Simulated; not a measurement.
# CH5NSi (SMILES C[SiH]=N): single points off equilibrium

A test off equilibrium: a structure displaced at random from a GFN2-xTB minimum is computed at several levels, and each is set against CCSD(T).

Method: single points in def2-TZVPP; program: unnamed code, Gaussian basis.

Cores are frozen in the correlated methods.

## (1) Starting geometry

SMILES `C[SiH]=N`, 8 atoms, charge 0, spin multiplicity 1.

Atoms are counted from 1 here; the program's logs count them from 0.

Bond lengths: C1–Si2 1.873 Å, C1–H4 1.106 Å, C1–H5 1.072 Å, C1–H6 1.103 Å, Si2–N3 1.654 Å, Si2–H7 1.415 Å, N3–H8 1.055 Å. Angles: Si2–C1–H4 111.6°, Si2–C1–H5 110.5°, Si2–C1–H6 114.5°, H4–C1–H5 108.6°, H4–C1–H6 103.4°, H5–C1–H6 107.9°, C1–Si2–N3 111.5°, C1–Si2–H7 110.7°, N3–Si2–H7 137.7°, Si2–N3–H8 120.6°.

Geometry (Å):

```xyz
8

C    -0.6655    0.8151   -0.4496
Si    0.7292   -0.2654    0.1786
N     0.1590   -1.6733    0.8336
H    -1.2261    0.3237   -1.2665
H    -0.2832    1.7490   -0.8102
H    -1.4459    1.0350    0.2987
H     1.9747    0.3885    0.0261
H     0.8264   -2.4009    1.2047
```

## (2) CCSD(T)/def2-TZVPP

Input file run/in.yaml:

```yaml
crystal:
  periodic: [false, false, false]
  atoms:
    - {symbol: C, position_ang: [-0.665500, 0.815100, -0.449600]}
    - {symbol: Si, position_ang: [0.729200, -0.265400, 0.178600]}
    - {symbol: N, position_ang: [0.159000, -1.673300, 0.833600]}
    - {symbol: H, position_ang: [-1.226100, 0.323700, -1.266500]}
    - {symbol: H, position_ang: [-0.283200, 1.749000, -0.810200]}
    - {symbol: H, position_ang: [-1.445900, 1.035000, 0.298700]}
    - {symbol: H, position_ang: [1.974700, 0.388500, 0.026100]}
    - {symbol: H, position_ang: [0.826400, -2.400900, 1.204700]}
basis:
  gaussian: {orbitals: def2-TZVPP}
correlation: {method: ccsd_t}
output: {forces: true}
```

The command line of these runs was not kept.

What it wrote, cut to the lines that bear on the results:

```text
Functional definition: HF
  name "HF"
  cite "Fock, Z. Phys. 61, 126 (1930) doi:10.1007/BF01340294"
  parent pbe
[...]
1001 factors; integrals over basis functions are off by at most 1.0e-3 eV
[...]
mean field -10453.68806774 eV, -384.1659507251 hartree, gradient 2.8e-6 eV, S^2 0.000000; 0 other end points of the search recorded, 0 dependent functions left out; unrestricted orbitals would lower it
7 core orbitals not correlated: weight in the atoms' cores, before any rotation towards them, 1.000 or more for the frozen orbitals, at most 0.000 for the correlated occupied ones
reference -10453.68806774 eV, -384.1659507251 hartree; 9, 9 occupied and 158, 158 virtual orbitals, 1001 factors
second order -14.05275652 eV of doubles, -0.00000000 eV of singles
cycle   1  -14.25076605 eV  change   -2.0e-1 eV  update   1.1e-1
[...]
cycle  12  -14.77399546 eV  change   -6.8e-6 eV  update   4.7e-6
perturbative correction -0.67780827 eV, -0.0249089944 hartree
[...]
Total energy: -10469.13987147 eV, -384.7337940386 hartree
Atom 0 at    -0.665500     0.815100    -0.449600 Å, force    -0.744965    -0.449859    -0.024668 eV/Å
Atom 1 at     0.729200    -0.265400     0.178600 Å, force    -2.813677    -1.676806     0.769772 eV/Å
Atom 2 at     0.159000    -1.673300     0.833600 Å, force     1.801890     0.018037    -0.048453 eV/Å
Atom 3 at    -1.226100     0.323700    -1.266500 Å, force     0.436964     0.093862     0.194243 eV/Å
Atom 4 at    -0.283200     1.749000    -0.810200 Å, force     0.201244     0.651805    -0.319289 eV/Å
Atom 5 at    -1.445900     1.035000     0.298700 Å, force     0.501111    -0.162241     0.027832 eV/Å
Atom 6 at     1.974700     0.388500     0.026100 Å, force     1.452788     0.375906    -0.076127 eV/Å
Atom 7 at     0.826400    -2.400900     1.204700 Å, force    -0.835356     1.149297    -0.523309 eV/Å
Dipole moment:     0.299930     0.383597    -0.181301 e Å
```

Wall time 71 s (4 threads, shared host); peak memory 2.9 GiB.

## (3) PBE0-D4/def2-TZVPP

run/in.yaml, as its differences from that of step 2:

```diff
@@ -13,3 +13,3 @@
   gaussian: {orbitals: def2-TZVPP}
-correlation: {method: ccsd_t}
-output: {forces: true}
+hamiltonian: {xc: pbe0, dispersion: d4}
+output: {forces: true, orbitals: {seedname: orbitals}}
```

The log in run was not kept; the run's report gives a total energy of -10480.155684 eV.

It took 1.4 s on 4 threads, shared host; peak memory 0.31 GiB.

## (4) wB97M-V/def2-TZVPP

run/in.yaml, as its differences from that of step 3:

```diff
@@ -13,3 +13,3 @@
   gaussian: {orbitals: def2-TZVPP}
-hamiltonian: {xc: pbe0, dispersion: d4}
-output: {forces: true, orbitals: {seedname: orbitals}}
+hamiltonian: {xc: {name: wB97M-V}}
+output: {forces: true}
```

The log in run was not kept; the run's report gives a total energy of -10484.684936 eV.

Run time: 4 s. Hardware: 4 threads, shared host; peak memory 0.41 GiB.

## (5) r2SCAN-D4/def2-TZVPP

run/in.yaml, as its differences from that of step 4:

```diff
@@ -13,3 +13,3 @@
   gaussian: {orbitals: def2-TZVPP}
-hamiltonian: {xc: {name: wB97M-V}}
+hamiltonian: {xc: r2scan, dispersion: d4}
 output: {forces: true}
```

What it wrote, cut to the lines that bear on the results:

```text
Functional definition: r2SCAN
  name "r2SCAN"
  cite "Furness, Kaplan, Ning, Perdew & Sun, J. Phys. Chem. Lett. 11, 8208 (2020) doi:10.1021/acs.jpclett.0c02405"
  cite "Furness, Kaplan, Ning, Perdew & Sun, J. Phys. Chem. Lett. 11, 9248 (2020) doi:10.1021/acs.jpclett.0c03077"
  parent r2scan
[...]
918 factors; their error is unknown
[...]
mean field -10484.33935716 eV, -385.2923648352 hartree, gradient 1.9e-5 eV, S^2 0.000000; 0 other end points of the search recorded, 0 dependent functions left out
[...]
reference -10484.33936851 eV, -385.2923652523 hartree; 16, 16 occupied and 158, 158 virtual orbitals, 918 factors
Total energy: -10484.37004639 eV, -385.2934926434 hartree
Atom 0 at    -0.665500     0.815100    -0.449600 Å, force    -0.541780    -0.534098     0.040692 eV/Å
Atom 1 at     0.729200    -0.265400     0.178600 Å, force    -3.169915    -1.909677     0.859125 eV/Å
Atom 2 at     0.159000    -1.673300     0.833600 Å, force     1.928551     0.312959    -0.189312 eV/Å
Atom 3 at    -1.226100     0.323700    -1.266500 Å, force     0.414338     0.100845     0.204101 eV/Å
Atom 4 at    -0.283200     1.749000    -0.810200 Å, force     0.179213     0.638647    -0.318832 eV/Å
Atom 5 at    -1.445900     1.035000     0.298700 Å, force     0.480694    -0.168261     0.009927 eV/Å
Atom 6 at     1.974700     0.388500     0.026100 Å, force     1.545102     0.422676    -0.089505 eV/Å
Atom 7 at     0.826400    -2.400900     1.204700 Å, force    -0.836204     1.136908    -0.516197 eV/Å
Dipole moment:     0.279233     0.407726    -0.196169 e Å
```

Wall time 1.6 s (4 threads, shared host); peak memory 0.19 GiB.

## (6) PBE-D4/def2-TZVPP

run/in.yaml, as its differences from that of step 5:

```diff
@@ -13,3 +13,3 @@
   gaussian: {orbitals: def2-TZVPP}
-hamiltonian: {xc: r2scan, dispersion: d4}
+hamiltonian: {xc: pbe, dispersion: d4}
 output: {forces: true}
```

What it wrote, cut to the lines that bear on the results:

```text
Functional definition: PBE
  name "PBE"
  cite "Perdew, Burke & Ernzerhof, Phys. Rev. Lett. 77, 3865 (1996) doi:10.1103/PhysRevLett.77.3865"
[... 1 set-up line as earlier in the session ...]
[...]
918 factors; their error is unknown
[...]
mean field -10479.20072471 eV, -385.1035235757 hartree, gradient 2.0e-5 eV, S^2 0.000000; 0 other end points of the search recorded, 0 dependent functions left out
[...]
reference -10479.20076315 eV, -385.1035249884 hartree; 16, 16 occupied and 158, 158 virtual orbitals, 918 factors
Total energy: -10479.33170955 eV, -385.1083371798 hartree
Atom 0 at    -0.665500     0.815100    -0.449600 Å, force    -0.535374    -0.578943     0.067219 eV/Å
Atom 1 at     0.729200    -0.265400     0.178600 Å, force    -2.926704    -1.677601     0.740079 eV/Å
Atom 2 at     0.159000    -1.673300     0.833600 Å, force     1.526320     0.106541    -0.099871 eV/Å
Atom 3 at    -1.226100     0.323700    -1.266500 Å, force     0.294456    -0.000588     0.036759 eV/Å
Atom 4 at    -0.283200     1.749000    -0.810200 Å, force     0.282189     0.832568    -0.386883 eV/Å
Atom 5 at    -1.445900     1.035000     0.298700 Å, force     0.310969    -0.116548     0.161041 eV/Å
Atom 6 at     1.974700     0.388500     0.026100 Å, force     1.692103     0.524816    -0.115202 eV/Å
Atom 7 at     0.826400    -2.400900     1.204700 Å, force    -0.643958     0.909755    -0.403141 eV/Å
Dipole moment:     0.260696     0.384372    -0.185775 e Å
```

Wall time 0.9 s (4 threads, shared host); peak memory 0.17 GiB.

## (7) SPW92/def2-TZVPP

run/in.yaml, as its differences from that of step 6:

```diff
@@ -13,3 +13,3 @@
   gaussian: {orbitals: def2-TZVPP}
-hamiltonian: {xc: pbe, dispersion: d4}
+hamiltonian: {xc: lda}
 output: {forces: true}
```

What it wrote, cut to the lines that bear on the results:

```text
Functional definition: SPW92
  name "SPW92"
  cite "Dirac, Proc. Camb. Phil. Soc. 26, 376 (1930) doi:10.1017/S0305004100016108"
  cite "Slater, Phys. Rev. 81, 385 (1951) doi:10.1103/PhysRev.81.385"
  cite "Perdew & Wang, Phys. Rev. B 45, 13244 (1992) doi:10.1103/PhysRevB.45.13244"
[...]
918 factors; their error is unknown
[...]
mean field -10432.09802993 eV, -383.3725314699 hartree, gradient 2.7e-5 eV, S^2 0.000000; 0 other end points of the search recorded, 0 dependent functions left out
[...]
reference -10432.09806558 eV, -383.3725327800 hartree; 16, 16 occupied and 158, 158 virtual orbitals, 918 factors
Total energy: -10432.09806558 eV, -383.3725327800 hartree
Atom 0 at    -0.665500     0.815100    -0.449600 Å, force    -0.170333    -0.857821     0.229098 eV/Å
Atom 1 at     0.729200    -0.265400     0.178600 Å, force    -3.461855    -1.889362     0.806431 eV/Å
Atom 2 at     0.159000    -1.673300     0.833600 Å, force     1.705753     0.662042    -0.358361 eV/Å
Atom 3 at    -1.226100     0.323700    -1.266500 Å, force     0.264200    -0.043415     0.003509 eV/Å
Atom 4 at    -0.283200     1.749000    -0.810200 Å, force     0.324407     0.886173    -0.403560 eV/Å
Atom 5 at    -1.445900     1.035000     0.298700 Å, force     0.265230    -0.119683     0.206774 eV/Å
Atom 6 at     1.974700     0.388500     0.026100 Å, force     1.691987     0.520948    -0.112996 eV/Å
Atom 7 at     0.826400    -2.400900     1.204700 Å, force    -0.619389     0.841117    -0.370896 eV/Å
Dipole moment:     0.269598     0.391772    -0.189394 e Å
```

Wall time 0.6 s (4 threads, shared host); peak memory 0.16 GiB.

## (8) CAM-B3LYP-D4/def2-TZVPP

run/in.yaml, as its differences from that of step 7:

```diff
@@ -13,3 +13,3 @@
   gaussian: {orbitals: def2-TZVPP}
-hamiltonian: {xc: lda}
+hamiltonian: {xc: {name: CAM-B3LYP}, dispersion: d4}
 output: {forces: true}
```

The log in run was not kept; the run's report gives a total energy of -10485.479794 eV.

It took 1.6 s on 4 threads, shared host; peak memory 0.36 GiB.

## (9) Comparison

| method | RMS force component (eV/Å) | RMS error against CCSD(T) (eV/Å) | angle to CCSD(T) forces (°) | dipole (D) |
| --- | --- | --- | --- | --- |
| CCSD(T) | 0.935 | reference | reference | 2.50 |
| PBE0-D4 | 1.075 | 0.186 | 7.0 | 2.69 |
| wB97M-V | 1.073 | 0.212 | 9.2 | 2.81 |
| r2SCAN-D4 | 1.015 | 0.125 | 5.7 | 2.55 |
| PBE-D4 | 0.927 | 0.146 | 9.0 | 2.40 |
| SPW92 | 1.043 | 0.292 | 15.8 | 2.46 |
| CAM-B3LYP-D4 | 1.122 | 0.266 | 10.6 | 2.86 |

Energy less the free neutral atoms in their ground states at the same level (atoms from separate runs):

Differences are taken before rounding.

| method | rung | energy less atoms (eV) | from CCSD(T) (eV) |
| --- | --- | --- | --- |
| SPW92 | LDA | -32.171 | -4.685 |
| PBE-D4 | GGA | -28.824 | -1.338 |
| r2SCAN-D4 | meta-GGA | -28.263 | -0.778 |
| PBE0-D4 | hybrid | -28.157 | -0.672 |
| CAM-B3LYP-D4 | range-separated hybrid | -28.400 | -0.914 |
| wB97M-V | range-separated hybrid | -28.382 | -0.896 |
| Hartree-Fock | wavefunction | -19.615 | +7.871 |
| MP2 | wavefunction | -27.762 | -0.277 |
| CCSD | wavefunction | -26.992 | +0.493 |
| CCSD(T) | wavefunction | -27.485 | 0 |

What each level took, beside its miss in the forces (shared host):

```
      method   time  RMS force error (eV/Å)
     CCSD(T)   71 s                       0
     PBE0-D4  1.4 s                   0.186
     wB97M-V    4 s                   0.212
   r2SCAN-D4  1.6 s                   0.125
      PBE-D4  0.9 s                   0.146
       SPW92  0.6 s                   0.292
CAM-B3LYP-D4  1.6 s                   0.266
```

## (10) What came out

```
                                  quantity                                                                                              value
energy less free atoms, CCSD(T)/def2-TZVPP                                                                                         -27.485 eV
                       RMS force component                                                               0.927 to 1.122 eV/Å over the methods
                           RMS force error  PBE0-D4 0.186, wB97M-V 0.212, r2SCAN-D4 0.125, PBE-D4 0.146, SPW92 0.292, CAM-B3LYP-D4 0.266 eV/Å
                    HOMO and LUMO, PBE0-D4                                                                                 -7.18 and -1.41 eV
                             T1 diagnostic                                                                                              0.018
```

**Reading.** Against CCSD(T) the functionals' energies less atoms differ by -4.685 to -0.672 eV, PBE-D4 by -1.338 eV. CCSD(T) in triple zeta still lacks some correlation energy of the bonds, so part of these gaps is its own basis error and they don't rank the functionals. For forces r2SCAN-D4 does best and SPW92 worst. Frozen-core CCSD(T) forces in triple zeta carry basis errors of their own, and this is one geometry, so small gaps rank nothing. The restricted Hartree–Fock reference is unstable towards an unrestricted one at one or more of these structures.
